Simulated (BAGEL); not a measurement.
# N2 (nitrogen) at FCI/STO-3G (density fitting with qzvpp-jkfit)

What is the vertical ionisation energy of N2 (nitrogen) at FCI/STO-3G (density fitting with qzvpp-jkfit)? 

Program for the calculation: BAGEL 1.2.2.

2 further runs of the same task are left out: 2 set aside as unsound or not needed. Runs told in other sessions of the task aren't counted.

**What was measured.**

NIST CCCBDB quotes, for the gas: vertical ionisation energy 15.58 eV.

The runs below are set against these values where they give the same quantity.

**1. Starting point**

N2 has 2 atoms, charge 0, and is taken as a singlet. As SMILES, `N#N`. Geometry: relaxed at PBE0-D4/def2-TZVP.

Bond lengths: N1–N2 1.090 Å.

**2. The energy at FCI/STO-3G (density fitting with qzvpp-jkfit)**

input.json

```json
{ "bagel" : [

{
  "title" : "molecule",
  "basis" : "sto-3g",
  "df_basis" : "qzvpp-jkfit",
  "angstrom" : true,
  "geometry" : [
    { "atom" : "N", "xyz" : [    0.465500,   -0.150300,    0.239800 ] },
    { "atom" : "N", "xyz" : [   -0.465500,    0.150300,   -0.239800 ] }
  ]
},
{
  "title" : "hf"
},
{
  "title" : "fci",
  "nstate" : 1,
  "ncore" : 2
}

]}
```

Run with:

```bash
$ BAGEL_NUM_THREADS=1 BAGEL input.json > input.out
```

Output:

```text
* using 1 threads per process

  ===============================================================
  ===============================================================

  *** Geometry ***

  { "atom" : "N", "xyz" : [      0.879668,     -0.284026,      0.453156 ] },
  { "atom" : "N", "xyz" : [     -0.879668,      0.284026,     -0.453156 ] },

  Number of auxiliary basis functions:      154

  Since a DF basis is specified, we compute 2- and 3-index integrals:
    o Being stored without compression. Storage requirement is 0.000 GB

  Number of basis functions:       10
  Number of electrons      :       14

    * METHOD: MOLECULE                             0.02

  *** RHF ***

  === Nuclear Repulsion ===
    23.7983417694

      * DIIS with orbital gradients will be used.

  === RHF iteration (sto-3g) ===
      0       -107.49350783          0.00328662           0.00
      1       -107.49361498          0.00019476           0.00
      2       -107.49361672          0.00002223           0.00
      3       -107.49361678          0.00000000           0.00
    * SCF iteration converged.

    * Permanent dipole moment:
           (   -0.000000,     0.000000,    -0.000000) a.u.

    * METHOD: HF                                   0.01

  ---------------------------
        FCI calculation
  ---------------------------

  Performs exactly the same way as Knowles & Handy 1984 CPL

  o alpha-beta strings
      length:           112
  o size of the space
      determinant space:  3136
      spin-adapted space: 1176

  o single displacement lists (alpha)
      length:          1120
  o single displacement lists (beta)
      length:          1120

     guess   0:   closed 11111...             open ........

  === FCI iteration ===

      0  0      -107.49361678     1.04e-02      0.00
      1  0      -107.62927023     4.04e-03      0.00
      2  0      -107.64663306     1.06e-03      0.00
      3  0      -107.64770067     3.69e-04      0.00
      4  0      -107.64783172     1.01e-04      0.00
      5  0      -107.64784208     2.24e-05      0.00
      6  0      -107.64784258     5.46e-06      0.00
      7  0      -107.64784260     1.84e-06      0.00
      8  0      -107.64784261     4.43e-07      0.00
      9  0      -107.64784261     1.29e-07      0.00
     10  0      -107.64784261     3.37e-08      0.00
     11  0      -107.64784261     7.32e-09      0.00
     12  0      -107.64784261     1.37e-09      0.00
     13  0      -107.64784261     2.43e-10      0.00
     14  0 *    -107.64784261     3.94e-11      0.00

     * ci vector, state   0, <S^2> = 0.0000
       22222...    -0.9587890854
       222.22..     0.0730716543
       22.22.2.     0.0730716543
       22.222..     0.0684033508
       222.2.2.     0.0684033508
       22.22ba.     0.0581665402
       22.22ab.     0.0581665402
       222.2ba.    -0.0581665402
       222.2ab.    -0.0581665402
       22ba22..     0.0581665402
       22ab22..     0.0581665402
       22ab2.2.    -0.0581665402
       22ba2.2.    -0.0581665402
       2.2222..     0.0547515747
       2.222.2.     0.0547515747

    * METHOD: FCI                                  0.02

  ===============================================================
```

Run time: 0.2 s. Hardware: 1 thread of Arm Neoverse V2, shared host.

**3. The doublet cation, same level**

calc.json

```json
{ "bagel": [

{
  "title": "molecule",
  "basis": "sto-3g",
  "df_basis": "qzvpp-jkfit",
  "angstrom": true,
  "geometry": [
    { "atom": "N", "xyz": [       0.465500,      -0.150300,       0.239800 ] },
    { "atom": "N", "xyz": [      -0.465500,       0.150300,      -0.239800 ] }
  ]
},

{
  "title": "hf",
  "charge": 2
},

{
  "title": "fci",
  "nstate": 1,
  "charge": 1,
  "ncore": 2,
  "nspin": 1
}

]}
```

Run with:

```bash
$ BAGEL_NUM_THREADS=1 BAGEL calc.json > calc.out
```

Output:

```text
* using 1 threads per process

  ===============================================================
  ===============================================================

  *** Geometry ***

  { "atom" : "N", "xyz" : [      0.879668,     -0.284026,      0.453156 ] },
  { "atom" : "N", "xyz" : [     -0.879668,      0.284026,     -0.453156 ] },

  Number of auxiliary basis functions:      154

  Since a DF basis is specified, we compute 2- and 3-index integrals:
    o Being stored without compression. Storage requirement is 0.000 GB

  Number of basis functions:       10
  Number of electrons      :       14

    * METHOD: MOLECULE                             0.02

  *** RHF ***

  === Nuclear Repulsion ===
    23.7983417694

      * DIIS with orbital gradients will be used.

  === RHF iteration (sto-3g) ===
      0       -105.81133739          0.03194046           0.00
      1       -105.83160407          0.00646507           0.00
      2       -105.83240343          0.00049066           0.00
      3       -105.83241030          0.00008663           0.00
      4       -105.83241079          0.00000103           0.00
      5       -105.83241079          0.00000002           0.00
      6       -105.83241079          0.00000000           0.00
    * SCF iteration converged.

    * Permanent dipole moment:
           (   -0.000000,     0.000000,    -0.000000) a.u.

    * METHOD: HF                                   0.01

  ---------------------------
        FCI calculation
  ---------------------------

  Performs exactly the same way as Knowles & Handy 1984 CPL

  o alpha-beta strings
      length:           126
  o size of the space
      determinant space:  3920
      spin-adapted space: 2352

  o single displacement lists (alpha)
      length:          1120
  o single displacement lists (beta)
      length:          1400

     guess   0:   closed 1111....             open ....1...

  === FCI iteration ===

      0  0      -106.95145652     1.02e-02      0.00
      1  0      -107.11729296     4.86e-03      0.00
      2  0      -107.15190878     1.84e-03      0.00
      3  0      -107.15673127     6.79e-04      0.00
      4  0      -107.15743978     2.87e-04      0.00
      5  0      -107.15754024     9.74e-05      0.00
      6  0      -107.15755038     2.87e-05      0.00
      7  0      -107.15755143     7.80e-06      0.00
      8  0      -107.15755150     2.01e-06      0.00
      9  0      -107.15755151     5.44e-07      0.00
     10  0      -107.15755151     1.35e-07      0.00
     11  0      -107.15755151     3.10e-08      0.00
     12  0      -107.15755151     8.72e-09      0.00
     13  0      -107.15755151     2.08e-09      0.00
     14  0      -107.15755151     5.80e-10      0.00
     15  0      -107.15755151     1.89e-10      0.00
     16  0 *    -107.15755151     8.63e-11      0.00

     * ci vector, state   0, <S^2> = 0.7500
       2222a...     0.9335367519
       2a2b2a..    -0.1104636570
       2ab22.a.     0.1104636570
       222.a2..     0.1046136403
       22.2a.2.     0.1046136403
       2b2a2a..    -0.0667856315
       2ba22.a.     0.0667856315
       2.22a2..     0.0661157682
       2.22a.2.     0.0661157682
       2b22a..a    -0.0588665850
       22baaba.    -0.0543883723
       22abaab.    -0.0543883723
       2a22b..a    -0.0530227364
       2ab22a..     0.0521782181
       2a2b2.a.     0.0521782181

    * METHOD: FCI                                  0.02

  ===============================================================
```

It took 0.22 s on 1 thread of Arm Neoverse V2, shared host.

**4. Summary of results**

At FCI/STO-3G (density fitting with qzvpp-jkfit), 2 core orbitals frozen:

```
                                          quantity          value
                          singlet N2: total energy  -107.64784 Eh
                      doublet cation: total energy  -107.15755 Eh
vertical ionisation energy (to the doublet cation)      13.342 eV
```

In words: The vertical ionisation energy comes to 13.34 eV (308 kcal/mol). The measured vertical value is 15.58 eV (NIST CCCBDB): this level is 2.24 eV (14 %) too low. In a minimal basis such a difference can be off by several eV, whatever the method.
